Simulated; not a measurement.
A calculation on zinc-blende CuI returned lattice constant a 6.025 Å, bulk modulus 43.5 GPa.

For reference: lattice constant a 6.053 ± 0.003 Å (measured, temperature not stated, no zero-point or thermal correction, sources range from 6.044 to 6.054; as tabulated in arXiv:2305.18931); bulk modulus 36.6 GPa (measured, temperature not stated, not corrected to a static lattice; as tabulated in Gopakumar et al. (2017), arXiv:1612.07068).

Question: Which level of theory produced these numbers?
A. LDA
B. PBE
C. PBEsol
D. r²SCAN+SOC

Answer: D, r²SCAN+SOC

The others give: LDA 5.862 Å, 56.8 GPa; PBEsol 5.939 Å, 49.4 GPa; PBE 6.079 Å, 39.0 GPa.

Unless a cell is named, each level is at its own relaxed cell (LDA 25.18, PBE 28.08, PBEsol 26.19, r²SCAN+SOC 27.34 Å³/atom).

The program's density-functional and Hartree–Fock values are scalar-relativistic unless marked +SOC, with PAW data made under PBE.
